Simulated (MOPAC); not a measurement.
A run for MOPAC: PM6 on C3H8 (SMILES CCC), a point of a bond scan (R = 1.221 Å).

```
PM6 1SCF PRECISE CHARGE=0 THREADS=1
C3H8

C      1.19222135 1     0.50352766 1    -0.08927331 1
C      0.32845945 1    -0.35853045 1    -0.04437837 1
C     -1.07588344 1     0.22013544 1     0.10739828 1
H      2.18797648 1     0.06942217 1    -0.19783806 1
H      1.02866630 1     1.17849944 1    -0.93317482 1
H      1.18947642 1     1.10871673 1     0.82080666 1
H      0.53451125 1    -1.03736663 1     0.78856982 1
H      0.37495445 1    -0.96812780 1    -0.95174151 1
H     -1.83247414 1    -0.56591901 1     0.14549129 1
H     -1.16004833 1     0.80897177 1     1.02429247 1
H     -1.32085845 1     0.87875448 1    -0.72968901 1
```

The log:

```
*******************************************************************************
 **                                                                           **
 **                              MOPAC v23.2.5                                **
 **                                                                           **
 *******************************************************************************
 ** MOPAC's Digital Object Identifier: https://doi.org/10.5281/zenodo.6511958 **
 **                                                                           **
 ** Please cite the open-source release paper for use of this MOPAC version:  **
 ** J. E. Moussa and J. J. P. Stewart (2026)                                  **
 ** MOPAC: An open-source semiempirical molecular orbital program             **
 ** J. Open Source Softw., 11(119), 8025, https://doi.org/10.21105/joss.08025 **
 *******************************************************************************

                              PM6 CALCULATION RESULTS

 *******************************************************************************
 *  PM6        - The PM6 Hamiltonian to be used
 *
 *
 *
 *                 CHARGE ON SYSTEM = 0
 *
 *
 *
 *  PRECISE    - TIGHTER CRITERIA TO BE USED
 *  1SCF       - DO 1 SCF AND THEN STOP
 *  THREADS=1  - MULTI-THREADING NOT USED
 *  T=         - A TIME OF 172800.0 SECONDS REQUESTED
 *  DUMP=N     - RESTART FILE WRITTEN EVERY 7200.0 SECONDS REQUESTED
 *******************************************************************************
PM6 1SCF PRECISE CHARGE=0 THREADS=1
 C3H8

   ATOM   CHEMICAL          X               Y               Z
  NUMBER   SYMBOL      (ANGSTROMS)     (ANGSTROMS)     (ANGSTROMS)

     1       C          1.19222135  *   0.50352766  *  -0.08927331  *
     2       C          0.32845945  *  -0.35853045  *  -0.04437837  *
     3       C         -1.07588344  *   0.22013544  *   0.10739828  *
     4       H          2.18797648  *   0.06942217  *  -0.19783806  *
     5       H          1.02866630  *   1.17849944  *  -0.93317482  *
     6       H          1.18947642  *   1.10871673  *   0.82080666  *
     7       H          0.53451125  *  -1.03736663  *   0.78856982  *
     8       H          0.37495445  *  -0.96812780  *  -0.95174151  *
     9       H         -1.83247414  *  -0.56591901  *   0.14549129  *
    10       H         -1.16004833  *   0.80897177  *   1.02429247  *
    11       H         -1.32085845  *   0.87875448  *  -0.72968901  *



          CARTESIAN COORDINATES

    NO.       ATOM           X           Y           Z

     1         C          1.1922      0.5035     -0.0893
     2         C          0.3285     -0.3585     -0.0444
     3         C         -1.0759      0.2201      0.1074
     4         H          2.1880      0.0694     -0.1978
     5         H          1.0287      1.1785     -0.9332
     6         H          1.1895      1.1087      0.8208
     7         H          0.5345     -1.0374      0.7886
     8         H          0.3750     -0.9681     -0.9517
     9         H         -1.8325     -0.5659      0.1455
    10         H         -1.1600      0.8090      1.0243
    11         H         -1.3209      0.8788     -0.7297

 General Reference for PM6:
 "Optimization of Parameters for Semiempirical Methods V: Modification of NDDO Approximations
 and Application to 70 Elements", J. J. P. Stewart, J. Mol. Mod., 13, 1173-1213 (2007)
 URL: https://link.springer.com/article/10.1007/s00894-007-0233-4

           Empirical Formula: C3 H8  =    11 atoms



      MOLECULAR POINT GROUP   :   Cs


      RHF CALCULATION, NO. OF DOUBLY OCCUPIED LEVELS = 10


 -------------------------------------------------------------------------------
 PM6 1SCF PRECISE CHARGE=0 THREADS=1
 C3H8



     1SCF WAS SPECIFIED, SO BFGS WAS NOT USED
     SCF FIELD WAS ACHIEVED


                              PM6 CALCULATION
                                                       MOPAC v23.2.5 Linux




          FINAL HEAT OF FORMATION =         59.77084 KCAL/MOL =     250.08121 KJ/MOL


          COSMO AREA              =         92.31 SQUARE ANGSTROMS
          COSMO VOLUME            =         75.59 CUBIC ANGSTROMS

          IONIZATION POTENTIAL    =         10.688418 EV
          HOMO LUMO ENERGIES (EV) =        -10.688  4.347
          NO. OF FILLED LEVELS    =         10
          MOLECULAR WEIGHT        =         44.0962         POINT GROUP:  Cs

          MOLECULAR DIMENSIONS (Angstroms)

            Atom       Atom       Distance
            H     9    H     4     4.08480
            H     8    H    10     2.73086
            H    11    H     7     2.68960


          SCF CALCULATIONS        =          1





   ATOM   CHEMICAL          X               Y               Z
  NUMBER   SYMBOL      (ANGSTROMS)     (ANGSTROMS)     (ANGSTROMS)

     1       C          1.19222135  *   0.50352766  *  -0.08927331  *
     2       C          0.32845945  *  -0.35853045  *  -0.04437837  *
     3       C         -1.07588344  *   0.22013544  *   0.10739828  *
     4       H          2.18797648  *   0.06942217  *  -0.19783806  *
     5       H          1.02866630  *   1.17849944  *  -0.93317482  *
     6       H          1.18947642  *   1.10871673  *   0.82080666  *
     7       H          0.53451125  *  -1.03736663  *   0.78856982  *
     8       H          0.37495445  *  -0.96812780  *  -0.95174151  *
     9       H         -1.83247414  *  -0.56591901  *   0.14549129  *
    10       H         -1.16004833  *   0.80897177  *   1.02429247  *
    11       H         -1.32085845  *   0.87875448  *  -0.72968901  *

                             CARTESIAN COORDINATES

   1    C        1.192221350     0.503527660    -0.089273310
   2    C        0.328459450    -0.358530450    -0.044378370
   3    C       -1.075883440     0.220135440     0.107398280
   4    H        2.187976480     0.069422170    -0.197838060
   5    H        1.028666300     1.178499440    -0.933174820
   6    H        1.189476420     1.108716730     0.820806660
   7    H        0.534511250    -1.037366630     0.788569820
   8    H        0.374954450    -0.968127800    -0.951741510
   9    H       -1.832474140    -0.565919010     0.145491290
  10    H       -1.160048330     0.808971770     1.024292470
  11    H       -1.320858450     0.878754480    -0.729689010


           Empirical Formula: C3 H8  =    11 atoms



      MOLECULAR POINT GROUP   :   Cs


                  EIGENVALUES
 -31.07618 -24.36718 -20.30004 -16.82187 -15.85774 -14.01176 -12.99179 -12.32071
 -11.12177 -10.68842   4.34687   5.38033   5.46593   6.01720   6.06940   6.14921
   6.43384   6.85324   7.07716   7.69830


              NET ATOMIC CHARGES AND DIPOLE CONTRIBUTIONS

  ATOM NO.   TYPE          CHARGE      No. of ELECS.   s-Pop       p-Pop
    1          C          -0.501098        4.5011     1.02782     3.47328
    2          C          -0.207425        4.2074     1.01284     3.19458
    3          C          -0.457512        4.4575     1.08292     3.37459
    4          H           0.157732        0.8423     0.84227
    5          H           0.162975        0.8370     0.83703
    6          H           0.162975        0.8370     0.83703
    7          H           0.128230        0.8718     0.87177
    8          H           0.128230        0.8718     0.87177
    9          H           0.139910        0.8601     0.86009
   10          H           0.142992        0.8570     0.85701
   11          H           0.142992        0.8570     0.85701
 DIPOLE           X         Y         Z       TOTAL
 POINT-CHG.     0.186     0.048    -0.015     0.193
 HYBRID        -0.030     0.074     0.006     0.080
 SUM            0.157     0.123    -0.009     0.199


          ATOMIC ORBITAL ELECTRON POPULATIONS

     Atom    s        px        py        pz
    1  C   1.02782   1.13349   1.15007   1.18971
    2  C   1.01284   0.97869   1.07081   1.14508
    3  C   1.08292   1.06132   1.14662   1.16665
    4  H   0.84227
    5  H   0.83703
    6  H   0.83703
    7  H   0.87177
    8  H   0.87177
    9  H   0.86009
   10  H   0.85701
   11  H   0.85701

 **********************
 *                    *
 * JOB ENDED NORMALLY *
 *                    *
 **********************




 == MOPAC DONE ==
```

The run finished.

Cost: very roughly 0.03 core-seconds.
